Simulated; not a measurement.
# SiN+ (triplet): correlated methods under varied settings

What do other methods and options give for SiN+ (triplet) at this geometry, and how long do they take?

Program: an electronic-structure code, Gaussian basis. Level of theory: the settings change from run to run. These are calculated values, not measurements.

15 further runs of the same task are left out: 4 that didn't finish, 11 set aside as unsound or not needed.

### Step 1. The geometry

The geometry is a PBE0/def2-TZVP stationary point (not a proven minimum) of the parent state, kept for this charge and spin.

2 atoms, charge 1, spin multiplicity 3.

Atoms are counted from 1 here; the program's logs count them from 0.

Bond lengths: Si1–N2 1.889 Å.

### Step 2. NEVPT4(SD)(2,8)/6-31G

The input, in.yaml:

```yaml
crystal:
  periodic: [false, false, false]
  atoms:
    - {symbol: Si, position_ang: [0.000000, 0.000000, 0.000000]}
    - {symbol: N, position_ang: [0.000000, 0.000000, 1.889128]}
basis:
  gaussian: {orbitals: 6-31G}
total_charge: 1
magnetization: {spin_polarized: false, initial_magnetization: 2}
correlation: {method: fic_nevpt4_sd, electrons: outside_noble_gas, active_space: {window: {electrons: 2, orbitals: 8}}}
```

Run with:

```bash
> dft run in.yaml --threads 1 --pin off --events-out ev --progress --plain --max-ram 2393MiB
```

The log of the run:

```text
Functional definition: HF
  name "HF"
  cite "Fock, Z. Phys. 61, 126 (1930) doi:10.1007/BF01340294"
  parent pbe
  exchange = exact_x
  correlation = 0
272 factors; integrals over basis functions are off by at most 1.2e-4 eV
mean field evaluation 1: about -9320.2182 eV, gradient 4.5e1 eV
mean field evaluation 2: about -9320.2803 eV, gradient 4.4e1 eV
mean field evaluation 4: about -9329.0767 eV, gradient 5.2e0 eV
mean field evaluation 8: about -9330.0742 eV, gradient 1.0e0 eV
mean field evaluation 16: about -9330.1284 eV, gradient 8.7e-5 eV
mean field evaluation 32: about -9331.0944 eV, gradient 4.3e-6 eV
mean field evaluation 64: about -9331.0912 eV, gradient 5.9e-1 eV
mean field evaluation 96: about -9319.5908 eV, gradient 3.9e1 eV
mean field evaluation 128: about -9329.0415 eV, gradient 5.5e0 eV
mean field -9331.09438703 eV, -342.9113938803 hartree, gradient 2.8e-6 eV, S^2 2.000000; 8 other end points of the search recorded, 0 dependent functions left out
reference -9331.09438703 eV, -342.9113938803 hartree; 11, 9 occupied and 11, 13 virtual orbitals, 272 factors
state -9331.26243710 eV, -342.9175696064 hartree
state -9331.26243710 eV, -342.9175696064 hartree; corrected -9334.14355822 eV, -343.0234488548 hartree
WARN: 4 active orbitals are nearly empty or full. The corrections depend on them more than the energy does, and are more stable in an active space without them
Total energy: -9334.14355822 eV, -343.0234488548 hartree
```

It took 1.7 s on 1 thread of Arm Neoverse V1, shared host.

From the report: 18 determinants; active occupations 1.00, 1.00, 0.00, 0.00, 0.00, 0.00, 0.00, 0.00. The report marks this result as in doubt.

### Step 3. NEVPT2(6,4)/def2-SVPD

The input, in.yaml:

```yaml
crystal:
  periodic: [false, false, false]
  atoms:
    - {symbol: Si, position_ang: [0.000000, 0.000000, 0.000000]}
    - {symbol: N, position_ang: [0.000000, 0.000000, 1.889128]}
basis:
  gaussian: {orbitals: def2-SVPD}
total_charge: 1
magnetization: {spin_polarized: false, initial_magnetization: 2}
correlation: {method: sc_nevpt2, electrons: valence, active_space: {window: {electrons: 6, orbitals: 4}, states: [{multiplicity: 3, weights: [1, 0.5, 0.5, 1]}], root: 1}}
scf: {lower_state_search: off}
```

The command is unchanged.

The log of the run:

```text
Functional definition: HF
  name "HF"
  cite "Fock, Z. Phys. 61, 126 (1930) doi:10.1007/BF01340294"
  parent pbe
  exchange = exact_x
  correlation = 0
these checks for a lower state are left out or cut short: stability, starts, cluster_reference, orbital_swaps, neighbouring_geometries, increment
687 factors; integrals over basis functions are off by at most 1.3e-7 eV
mean field evaluation 1: about -9317.8087 eV, gradient 4.5e1 eV
mean field evaluation 2: about -9317.8121 eV, gradient 4.5e1 eV
mean field evaluation 4: about -9326.5570 eV, gradient 4.9e0 eV
mean field evaluation 8: about -9327.7207 eV, gradient 4.1e-1 eV
mean field evaluation 16: about -9327.7219 eV, gradient 1.2e-6 eV
mean field -9327.72194118 eV, -342.7874587812 hartree, gradient 1.2e-6 eV, S^2 2.000000; 0 other end points of the search recorded, 0 dependent functions left out
reference -9327.72194118 eV, -342.7874587812 hartree; 11, 9 occupied and 33, 35 virtual orbitals, 687 factors
state -9328.33774166 eV, -342.8100890315 hartree
state -9327.28071201 eV, -342.7712439086 hartree
state -9327.17036201 eV, -342.7671886208 hartree
state -9320.74144740 eV, -342.5309303664 hartree
state -9328.33774166 eV, -342.8100890315 hartree; corrected -9333.00906125 eV, -342.9817568600 hartree
state -9327.28071201 eV, -342.7712439086 hartree; corrected -9332.62461750 eV, -342.9676288129 hartree
state -9327.17036201 eV, -342.7671886208 hartree; corrected -9331.98497025 eV, -342.9441222100 hartree
state -9320.74144740 eV, -342.5309303664 hartree; corrected -9329.53357257 eV, -342.8540350071 hartree
Total energy: -9332.62461750 eV, -342.9676288129 hartree
Checks for a lower state left out: stability, starts, cluster_reference, orbital_swaps, neighbouring_geometries, increment
```

Wall time 0.66 s (1 thread of Arm Neoverse V1, shared host).


### Step 4. BCCD(T) on ROHF/cc-pVDZ

The input, in.yaml:

```yaml
crystal:
  periodic: [false, false, false]
  atoms:
    - {symbol: Si, position_ang: [0.000000, 0.000000, 0.000000]}
    - {symbol: N, position_ang: [0.000000, 0.000000, 1.889128]}
basis:
  gaussian: {orbitals: cc-pVDZ}
total_charge: 1
magnetization: {spin_polarized: false, initial_magnetization: 2}
correlation: {method: bccd_t, electrons: valence}
output: {forces: true}
```

Launched as before.

The log of the run:

```text
Functional definition: HF
  name "HF"
  cite "Fock, Z. Phys. 61, 126 (1930) doi:10.1007/BF01340294"
  parent pbe
  exchange = exact_x
  correlation = 0
321 factors; integrals over basis functions are off by at most 7.4e-4 eV
mean field evaluation 1: about -9322.0687 eV, gradient 4.4e1 eV
mean field evaluation 2: about -9322.1155 eV, gradient 4.4e1 eV
mean field evaluation 4: about -9330.5347 eV, gradient 4.7e0 eV
mean field evaluation 8: about -9331.5733 eV, gradient 1.0e0 eV
mean field evaluation 16: about -9331.6070 eV, gradient 1.7e-5 eV
mean field evaluation 32: about -9332.7358 eV, gradient 7.3e-6 eV
mean field evaluation 64: about -9331.6070 eV, gradient 1.6e-5 eV
mean field evaluation 96: about -9325.7937 eV, gradient 1.9e1 eV
mean field evaluation 128: about -9324.1449 eV, gradient 8.6e0 eV
mean field evaluation 160: about -9324.1193 eV, gradient 6.2e0 eV
mean field evaluation 192: about -9328.0256 eV, gradient 1.1e-2 eV
mean field evaluation 224: about -9327.6357 eV, gradient 9.0e0 eV
mean field evaluation 256: about -9327.5373 eV, gradient 1.2e0 eV
mean field evaluation 288: about -9324.3670 eV, gradient 3.2e-2 eV
mean field evaluation 320: about -9323.2286 eV, gradient 1.6e1 eV
mean field evaluation 352: about -9323.8471 eV, gradient 1.1e1 eV
mean field evaluation 384: about -9321.8585 eV, gradient 1.4e1 eV
mean field evaluation 416: about -9324.5742 eV, gradient 7.0e0 eV
mean field evaluation 448: about -9327.3286 eV, gradient 2.1e0 eV
mean field evaluation 480: about -9321.0636 eV, gradient 4.7e-1 eV
mean field evaluation 512: about -9325.0889 eV, gradient 3.1e-3 eV
mean field evaluation 544: about -9327.0493 eV, gradient 2.9e0 eV
mean field -9332.73584520 eV, -342.9717163554 hartree, gradient 3.1e-6 eV, S^2 2.000000; 8 other end points of the search recorded, 0 dependent functions left out
mean field evaluation 576: about -9332.4932 eV, gradient 1.6e-1 eV
mean field evaluation 608: about -9332.8911 eV, gradient 6.6e-2 eV
mean field evaluation 640: about -9332.4848 eV, gradient 4.9e-1 eV
mean field evaluation 672: about -9330.5750 eV, gradient 5.1e0 eV
mean field evaluation 704: about -9322.3459 eV, gradient 2.5e1 eV
mean field evaluation 736: about -9332.3435 eV, gradient 1.9e0 eV
determinant -9332.73584520 eV, -342.9717163554 hartree, with singles and doubles -9337.89726794 eV, -343.1613951428 hartree
determinant -9331.60699666 eV, -342.9302319367 hartree, with singles and doubles -9337.34762088 eV, -343.1411959857 hartree
determinant -9332.73584520 eV, -342.9717163554 hartree, with singles and doubles -9337.89766754 eV, -343.1614098278 hartree
determinant -9331.60699666 eV, -342.9302319367 hartree, with singles and doubles -9337.35675490 eV, -343.1415316550 hartree
6 core orbitals not correlated: weight in the atoms' cores, before any rotation towards them, 1.000 or more for the frozen orbitals, at most 0.000 for the correlated occupied ones
reference -9332.73584520 eV, -342.9717163554 hartree; 5, 3 occupied and 21, 23 virtual orbitals, 321 factors
second order -4.13583367 eV of doubles, -0.08938445 eV of singles
cycle   1  -5.14543291 eV  change    1.6e-2 eV  update   1.3e-2
cycle   2  -5.14387791 eV  change    1.6e-3 eV  update   3.2e-3
cycle   3  -5.14269794 eV  change    1.2e-3 eV  update   1.8e-3
cycle   4  -5.14150064 eV  change    1.2e-3 eV  update   7.2e-4
cycle   5  -5.14170670 eV  change   -2.1e-4 eV  update   3.8e-4
cycle   6  -5.14175091 eV  change   -4.4e-5 eV  update   1.6e-4
cycle   7  -5.14174511 eV  change    5.8e-6 eV  update   6.0e-5
cycle   8  -5.14172622 eV  change    1.9e-5 eV  update   2.4e-5
cycle   9  -5.14171644 eV  change    9.8e-6 eV  update   1.1e-5
cycle  10  -5.14171312 eV  change    3.3e-6 eV  update   5.0e-6
cycle  11  -5.14171328 eV  change   -1.6e-7 eV  update   2.1e-6
cycle  12  -5.14171279 eV  change    5.0e-7 eV  update   6.9e-7
cycle  13  -5.14171266 eV  change    1.3e-7 eV  update   2.8e-7
perturbative correction -0.16948372 eV, -0.0062284118 hartree
the calculation of the forces begins
Total energy: -9338.04704158 eV, -343.1668992223 hartree
Atom 0 at     0.000000     0.000000     0.000000 Å, force     0.000000     0.000000     0.846380 eV/Å
Atom 1 at     0.000000     0.000000     1.889128 Å, force    -0.000000    -0.000000    -0.846380 eV/Å
Dipole moment:    -0.000000    -0.000000    -0.596230 e Å
```

It took 2.8 s on 1 thread of Arm Neoverse V1, shared host.

From the report: correlation -5.3112 eV; largest double amplitude 0.07.

### Step 5. CCSD/def2-SVPD

The input, in.yaml:

```yaml
crystal:
  periodic: [false, false, false]
  atoms:
    - {symbol: Si, position_ang: [0.000000, 0.000000, 0.000000]}
    - {symbol: N, position_ang: [0.000000, 0.000000, 1.889128]}
basis:
  gaussian: {orbitals: def2-SVPD}
total_charge: 1
magnetization: {spin_polarized: true, initial_magnetization: 2}
hamiltonian: {xc: {name: B3LYP}}
correlation: {method: ccsd, electrons: outside_noble_gas}
```

The command is unchanged.

The log of the run:

```text
Functional definition: B3LYP
  name "B3LYP"
  cite "Stephens, Devlin, Chabalowski & Frisch, J. Phys. Chem. 98, 11623 (1994) doi:10.1021/j100096a001"
  cite "Becke, Phys. Rev. A 38, 3098 (1988) doi:10.1103/PhysRevA.38.3098"
  cite "Lee, Yang & Parr, Phys. Rev. B 37, 785 (1988) doi:10.1103/PhysRevB.37.785"
  cite "Vosko, Wilk & Nusair, Can. J. Phys. 58, 1200 (1980) doi:10.1139/p80-159"
  parameter a0 = 0.2
  parameter ax = 0.72
  parameter ac = 0.81
  exchange = (1 - a0 - ax)*slater_x + ax*b88_x + a0*exact_x
  correlation = (1 - ac)*vwn_rpa_c + ac*lyp_c
424 factors; integrals over basis functions are off by at most 6.1e-4 eV
mean field evaluation 1: about -9325.7911 eV, gradient 6.1e1 eV
mean field evaluation 2: about -9325.8373 eV, gradient 6.1e1 eV
mean field evaluation 4: about -9346.5191 eV, gradient 1.8e1 eV
mean field evaluation 8: about -9350.2022 eV, gradient 6.9e-1 eV
mean field evaluation 16: about -9350.2332 eV, gradient 1.5e-2 eV
mean field evaluation 32: about -9350.5119 eV, gradient 1.4e0 eV
mean field evaluation 64: about -9312.9556 eV, gradient 2.7e1 eV
mean field -9350.76986993 eV, -343.6344545406 hartree, gradient 2.5e-6 eV, S^2 2.006271; 6 other end points of the search recorded, 0 dependent functions left out
6 core orbitals not correlated: weight in the atoms' cores, before any rotation towards them, 1.000 or more for the frozen orbitals, at most 0.000 for the correlated occupied ones
reference -9328.59855363 eV, -342.8196736945 hartree; 5, 3 occupied and 33, 35 virtual orbitals, 424 factors
second order -4.64886055 eV of doubles, -0.25406517 eV of singles
cycle   1  -5.20920480 eV  change   -3.1e-1 eV  update   8.6e-2
cycle   2  -5.41631127 eV  change   -2.1e-1 eV  update   3.3e-2
cycle   3  -5.51179179 eV  change   -9.5e-2 eV  update   1.5e-2
cycle   4  -5.51333807 eV  change   -1.5e-3 eV  update   3.9e-3
cycle   5  -5.51408798 eV  change   -7.5e-4 eV  update   1.8e-3
cycle   6  -5.51484884 eV  change   -7.6e-4 eV  update   9.4e-4
cycle   7  -5.51503036 eV  change   -1.8e-4 eV  update   4.4e-4
cycle   8  -5.51517352 eV  change   -1.4e-4 eV  update   1.8e-4
cycle   9  -5.51517529 eV  change   -1.8e-6 eV  update   7.0e-5
cycle  10  -5.51515196 eV  change    2.3e-5 eV  update   2.6e-5
cycle  11  -5.51515453 eV  change   -2.6e-6 eV  update   1.1e-5
cycle  12  -5.51515033 eV  change    4.2e-6 eV  update   4.1e-6
Total energy: -9334.11370396 eV, -343.0223517309 hartree
```

Run time: 3.3 s. Hardware: 1 thread of Arm Neoverse V1, shared host.

From the report: ⟨S²⟩ of the determinant 2.006 (pure triplet: 2.00); correlation -5.5152 eV; T1 0.017; largest double amplitude 0.06. The orbitals are Kohn-Sham ones, so correlation energy and T1 don't compare with those on Hartree-Fock orbitals.

### Step 6. MP2 on UHF/cc-pVDZ

The input, in.yaml:

```yaml
crystal:
  periodic: [false, false, false]
  atoms:
    - {symbol: Si, position_ang: [0.000000, 0.000000, 0.000000]}
    - {symbol: N, position_ang: [0.000000, 0.000000, 1.889128]}
basis:
  gaussian: {orbitals: cc-pVDZ}
total_charge: 1
magnetization: {spin_polarized: true, initial_magnetization: 2}
correlation: {method: mp2, electrons: all}
output: {forces: true}
```

Same command.

The log of the run:

```text
Functional definition: HF
  name "HF"
  cite "Fock, Z. Phys. 61, 126 (1930) doi:10.1007/BF01340294"
  parent pbe
  exchange = exact_x
  correlation = 0
321 factors; integrals over basis functions are off by at most 7.4e-4 eV
mean field evaluation 1: about -9322.1676 eV, gradient 3.7e1 eV
mean field evaluation 2: about -9322.2240 eV, gradient 3.6e1 eV
mean field evaluation 4: about -9331.0820 eV, gradient 4.8e0 eV
mean field evaluation 8: about -9332.0951 eV, gradient 1.5e0 eV
mean field evaluation 16: about -9332.4938 eV, gradient 1.8e-6 eV
mean field evaluation 32: about -9332.4938 eV, gradient 1.0e-5 eV
mean field evaluation 64: about -9331.9875 eV, gradient 2.3e0 eV
mean field evaluation 96: about -9330.1835 eV, gradient 2.5e-1 eV
mean field evaluation 128: about -9332.4938 eV, gradient 8.0e-5 eV
mean field evaluation 160: about -9332.8911 eV, gradient 8.9e-2 eV
mean field evaluation 192: about -9331.2112 eV, gradient 1.1e0 eV
mean field evaluation 224: about -9326.3084 eV, gradient 1.4e1 eV
mean field evaluation 256: about -9324.5542 eV, gradient 2.4e-1 eV
mean field evaluation 288: about -9332.4938 eV, gradient 1.6e-2 eV
mean field -9332.89198723 eV, -342.9774544693 hartree, gradient 2.9e-6 eV, S^2 2.023022; 15 other end points of the search recorded, 0 dependent functions left out
reference -9332.89198723 eV, -342.9774544693 hartree; 11, 9 occupied and 21, 23 virtual orbitals, 321 factors
second order -4.27371694 eV of doubles, -0.00000000 eV of singles
the calculation of the forces begins
Total energy: -9337.16570417 eV, -343.1345106700 hartree
Atom 0 at     0.000000     0.000000     0.000000 Å, force     0.000000    -0.000000     1.399370 eV/Å
Atom 1 at     0.000000     0.000000     1.889128 Å, force    -0.000000     0.000000    -1.399370 eV/Å
Dipole moment:     0.000000     0.000000    -0.639969 e Å
```

Wall time 1.2 s (1 thread of Arm Neoverse V1, shared host).

From the report: ⟨S²⟩ of the determinant 2.023 (pure triplet: 2.00).

### Step 7. CCSD/cc-pVDZ

The input, in.yaml:

```yaml
crystal:
  periodic: [false, false, false]
  atoms:
    - {symbol: Si, position_ang: [0.000000, 0.000000, 0.000000]}
    - {symbol: N, position_ang: [0.000000, 0.000000, 1.889128]}
basis:
  gaussian: {orbitals: cc-pVDZ, fitting: {mean_field: def2-universal-jkfit}}
total_charge: 1
magnetization: {spin_polarized: false, initial_magnetization: 2}
hamiltonian: {xc: {name: PBE}}
correlation: {method: ccsd, electrons: valence}
accuracy: high
```

The command is unchanged.

The log of the run:

```text
Functional definition: PBE
  name "PBE"
  cite "Perdew, Burke & Ernzerhof, Phys. Rev. Lett. 77, 3865 (1996) doi:10.1103/PhysRevLett.77.3865"
  parent pbe
  parameter kappa = 0.804
  parameter beta = 0.06672455060314922
  exchange = pbe_x(kappa = kappa, mu = beta*pi^2/3)
  correlation = pbe_c(beta = beta)
205 factors; integrals over basis functions are off by at most 1.8e-2 eV
mean field evaluation 1: about -9319.2126 eV, gradient 8.5e1 eV
mean field evaluation 2: about -9319.2121 eV, gradient 8.5e1 eV
mean field evaluation 4: about -9323.4047 eV, gradient 7.0e1 eV
mean field evaluation 8: about -9348.1003 eV, gradient 4.5e0 eV
mean field evaluation 16: about -9348.1772 eV, gradient 2.3e-1 eV
mean field evaluation 32: about -9347.8006 eV, gradient 8.3e-7 eV
mean field evaluation 64: about -9348.1638 eV, gradient 1.6e0 eV
mean field evaluation 96: about -9307.4005 eV, gradient 3.0e1 eV
mean field -9348.17748293 eV, -343.5391860755 hartree, gradient 4.7e-9 eV, S^2 2.000000; 6 other end points of the search recorded, 0 dependent functions left out
unrestricted determinant -9332.49355833 eV, -342.9628124772 hartree, S^2 2.7448
6 core orbitals not correlated: weight in the atoms' cores, before any rotation towards them, 1.000 or more for the frozen orbitals, at most 0.000 for the correlated occupied ones
reference -9332.15148181 eV, -342.9502413972 hartree; 5, 3 occupied and 21, 23 virtual orbitals, 205 factors
second order -4.62631936 eV of doubles, -0.43833661 eV of singles
cycle   1  -5.29114908 eV  change   -2.4e-1 eV  update   9.4e-2
cycle   2  -5.51300829 eV  change   -2.2e-1 eV  update   3.9e-2
cycle   3  -5.62099909 eV  change   -1.1e-1 eV  update   1.6e-2
cycle   4  -5.62354141 eV  change   -2.5e-3 eV  update   4.8e-3
cycle   5  -5.62556251 eV  change   -2.0e-3 eV  update   2.2e-3
cycle   6  -5.62643993 eV  change   -8.8e-4 eV  update   9.7e-4
cycle   7  -5.62676373 eV  change   -3.2e-4 eV  update   3.8e-4
cycle   8  -5.62690063 eV  change   -1.4e-4 eV  update   1.6e-4
cycle   9  -5.62688640 eV  change    1.4e-5 eV  update   7.8e-5
cycle  10  -5.62688768 eV  change   -1.3e-6 eV  update   2.9e-5
cycle  11  -5.62688485 eV  change    2.8e-6 eV  update   1.1e-5
cycle  12  -5.62688595 eV  change   -1.1e-6 eV  update   4.4e-6
cycle  13  -5.62688610 eV  change   -1.5e-7 eV  update   1.7e-6
cycle  14  -5.62688437 eV  change    1.7e-6 eV  update   6.3e-7
cycle  15  -5.62688413 eV  change    2.4e-7 eV  update   2.4e-7
cycle  16  -5.62688402 eV  change    1.1e-7 eV  update   9.2e-8
cycle  17  -5.62688402 eV  change    2.3e-9 eV  update   4.4e-8
cycle  18  -5.62688402 eV  change   -3.6e-9 eV  update   2.5e-8
cycle  19  -5.62688410 eV  change   -7.8e-8 eV  update   3.8e-8
cycle  20  -5.62688408 eV  change    2.2e-8 eV  update   1.7e-8
cycle  21  -5.62688408 eV  change   -1.7e-9 eV  update   5.8e-9
cycle  22  -5.62688408 eV  change    1.4e-9 eV  update   2.7e-9
cycle  23  -5.62688408 eV  change  -3.3e-10 eV  update   1.2e-9
cycle  24  -5.62688408 eV  change  -5.0e-10 eV  update  5.3e-10
Total energy: -9337.77836590 eV, -343.1570255732 hartree
```

Run time: 4.7 s. Hardware: 1 thread of Arm Neoverse V1, shared host.

From the report: correlation -5.6269 eV; T1 0.032; largest double amplitude 0.07. The orbitals are Kohn-Sham ones, so correlation energy and T1 don't compare with those on Hartree-Fock orbitals.

### Step 8. NEVPT2(4,7)/cc-pVDZ

The input, in.yaml:

```yaml
crystal:
  periodic: [false, false, false]
  atoms:
    - {symbol: Si, position_ang: [0.000000, 0.000000, 0.000000]}
    - {symbol: N, position_ang: [0.000000, 0.000000, 1.889128]}
basis:
  gaussian: {orbitals: cc-pVDZ}
total_charge: 1
magnetization: {spin_polarized: false, initial_magnetization: 2}
correlation: {method: sc_nevpt2, electrons: outside_noble_gas, active_space: {window: {electrons: 4, orbitals: 7}, states: [{multiplicity: 3, weights: [0.5, 1, 0.5, 0.5]}], root: 0}}
scf: {lower_state_search: off}
```

Launched as before.

The log of the run:

```text
Functional definition: HF
  name "HF"
  cite "Fock, Z. Phys. 61, 126 (1930) doi:10.1007/BF01340294"
  parent pbe
  exchange = exact_x
  correlation = 0
these checks for a lower state are left out or cut short: stability, starts, cluster_reference, orbital_swaps, neighbouring_geometries, increment
574 factors; integrals over basis functions are off by at most 1.2e-7 eV
mean field evaluation 1: about -9322.0832 eV, gradient 4.4e1 eV
mean field evaluation 2: about -9322.0858 eV, gradient 4.4e1 eV
mean field evaluation 4: about -9330.5427 eV, gradient 4.8e0 eV
mean field evaluation 8: about -9331.6047 eV, gradient 4.8e-1 eV
mean field -9331.60702360 eV, -342.9302329269 hartree, gradient 9.7e-6 eV, S^2 2.000000; 0 other end points of the search recorded, 0 dependent functions left out
reference -9331.60702360 eV, -342.9302329269 hartree; 11, 9 occupied and 21, 23 virtual orbitals, 574 factors
state -9333.84662803 eV, -343.0125368718 hartree
state -9333.31248960 eV, -342.9929076464 hartree
state -9333.21977766 eV, -342.9895005454 hartree
state -9329.63232368 eV, -342.8576640434 hartree
state -9333.84662803 eV, -343.0125368718 hartree; corrected -9337.06846242 eV, -343.1309371015 hartree
state -9333.31248960 eV, -342.9929076464 hartree; corrected -9336.63502746 eV, -343.1150086606 hartree
state -9333.21977766 eV, -342.9895005454 hartree; corrected -9336.58059057 eV, -343.1130081417 hartree
state -9329.63232368 eV, -342.8576640434 hartree; corrected -9333.05475186 eV, -342.9834359592 hartree
Total energy: -9337.06846242 eV, -343.1309371015 hartree
Checks for a lower state left out: stability, starts, cluster_reference, orbital_swaps, neighbouring_geometries, increment
```

Wall time 1.2 s (1 thread of Arm Neoverse V1, shared host).

From the report: 108 determinants; active occupations (of the averaged states) 1.34, 1.18, 1.14, 0.25, 0.06, 0.02, 0.01.

[end of part 1 of 2]
